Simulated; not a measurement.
Cs (bcc (W type)): measured values beside static-lattice DFT from the program (plane waves, PAW), each functional on its own relaxed cell.

Basis and source of the measured values:
- a, V: static lattice; 0 K; as given in Gábor I. Csonka, John P. Perdew, Adrienn Ruzsinszky et al., Physical Review B (2009), arXiv:0903.4037
- B₀: static lattice; 0 K; corrected for temperature and zero-point phonon effects; as given in H. Levämäki, M. P. J. Punkkinen, K. Kokko et al., Physical Review B (2014), arXiv:1402.3671
- C11, C12, C44: temperature not stated; as given in arXiv:1601.06701

```csv
quantity,measured,LDA,PBE,PBE+D3(BJ),PBEsol,r²SCAN,r²SCAN+D4
a (Å),6.039,5.759,6.163,6.040,6.011,6.268,6.244
V (Å³/atom),110.12,95.51,117.06,110.18,108.61,123.11,121.70
B₀ (GPa),2.1,–,1.9,2.1,2.0,1.9,–
C11 (GPa),2.6,2.8,2.1,2.4,2.3,2.2,–
C12 (GPa),2.2,2.3,1.8,2.0,1.9,1.6,–
C44 (GPa),1.6,1.9,1.5,1.7,1.6,1.2,–
```

Errors where the measurement is reduced to the static lattice: a: LDA -4.6 %, PBE 2.1 %, PBE+D3(BJ) 0.0 %, PBEsol -0.5 %, r²SCAN 3.8 %, r²SCAN+D4 3.4 %; V: LDA -13.3 %, PBE 6.3 %, PBE+D3(BJ) 0.1 %, PBEsol -1.4 %, r²SCAN 11.8 %, r²SCAN+D4 10.5 %; B₀: PBE -8.2 %, PBE+D3(BJ) 0.8 %, PBEsol -4.2 %, r²SCAN -12.1 %.

Where the basis is not the static lattice, differences also hold thermal and zero-point effects, which the calculations leave out.

Relaxed far from the usual cell of the phase: Cs, bcc (W type) with LDA. All cells were relaxed under the symmetry of their starts (and spin orders); stability against distortions was not tested throughout. Scalar-relativistic: spin–orbit coupling is off unless named, which matters more the heavier the elements.

Potentials: the later of the program's two PAW sets.

The program is a plane-wave DFT code.
